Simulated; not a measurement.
With r²SCAN (plane waves, PAW), Cu in the fcc (Cu type) structure (Fm-3m) relaxes to a = 3.577 Å. Cu has 12 nearest neighbours from 2.53 Å (cuboctahedral).

Electronic character: metallic (no gap).

The bulk modulus is 163 GPa. The relaxed-ion elastic constants in GPa are C11 = 202, C12 = 144, C44 = 91.8. The elastic constants imply a Debye temperature near 372 K.

Measured, for comparison: a (Å) 3.595 [static lattice; 0 K; as given in Gábor I. Csonka, John P. Perdew, Adrienn Ruzsinszky et al., Physical Review B (2009), arXiv:0903.4037] against 3.577; B₀ (GPa) 144 [static lattice; 0 K; as given in Daniel Mejia-Rodriguez, S. B. Trickey, Physical review. B. (2018), arXiv:1807.09216] against 163; C11 (GPa) 176 [0 K or low temperature; 0 K; as given in Cristiano Malica, Andrea Dal Corso, Journal of Physics Condensed Matter (2021), arXiv:2109.00459] against 202. The calculation is for a static lattice.

Symmetry was held in the r²SCAN relaxation. No spin polarisation was allowed. As this level gives no gap, shear constants depend on the k-mesh and smearing (Fermi–Dirac, 0.1 eV here).

Potentials: the later of the program's two PAW sets.
